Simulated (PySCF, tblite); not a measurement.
## Rock-salt NaCl, bulk modulus B0

Reference value: 27.6 GPa (measured, 0 K value with the zero-point phonon effect removed; as tabulated in Mejia-Rodriguez and Trickey (2018), arXiv:1807.09216).

Task: Put these levels in order of the bulk modulus B0 that they give for rock-salt NaCl, smallest first: CCSD(T) (PySCF), GFN1-xTB (tblite), PBE (PySCF).

Result: GFN1-xTB (21.1 GPa), PBE (23.7 ± 0.7 GPa), CCSD(T) (26.6 ± 1.1 GPa)

Unless a cell is named, each level is at its own relaxed cell (GFN1-xTB 20.06, PBE 23.13, CCSD(T) 22.05 Å³/atom).

Errors against the reference: GFN1-xTB -24 %, PBE -14.1 %, CCSD(T) -3.6 % (within its numerical bar).

A ± on a computed value is a rough bar: the spread of its extrapolation, a floor set from checks against published values, or a statistical error. GFN1-xTB: the method was fitted mainly to molecules. GFN1-xTB: the run uses a supercell at the zone centre in place of a k mesh. Each level is taken at its own relaxed cell.

Differences are worked out from the printed values.
